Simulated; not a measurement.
A calculation on wurtzite ZnO returned lattice constant a 3.318 Å, lattice parameter c 5.352 Å, cohesive energy 3.13 eV/atom.

For reference: lattice constant a 3.248 Å (measured, 4 K, zero-point motion not removed; as tabulated in arXiv:1206.3780); lattice parameter c 5.204 Å (measured, 4 K, zero-point motion not removed; as tabulated in arXiv:1206.3780); cohesive energy 3.8 ± 0.03 eV/atom (worked out here from tabulated enthalpies at 298 K, copied from a table, unchecked, brought to a static lattice with a Debye model, atoms in their spin–orbit ground levels; inputs from the CRC Handbook).

Q: Which level of theory produced these numbers?
(A) PBEsol
(B) rVV10
(C) PBE0-D3(BJ)
(D) RPBE

A: D, RPBE

The others give: rVV10 3.283 Å, 5.314 Å, 3.66 eV/atom; PBE0-D3(BJ) 3.225 Å, 5.183 Å, 3.73 eV/atom; PBEsol 3.230 Å, 5.214 Å, 3.96 eV/atom.

Unless a cell is named, each level is at its own relaxed cell (PBE0-D3(BJ) 11.67, PBEsol 11.78, RPBE 12.76, rVV10 12.40 Å³/atom).

The program's density-functional and Hartree–Fock values are scalar-relativistic unless marked +SOC, with PAW data made under PBE.
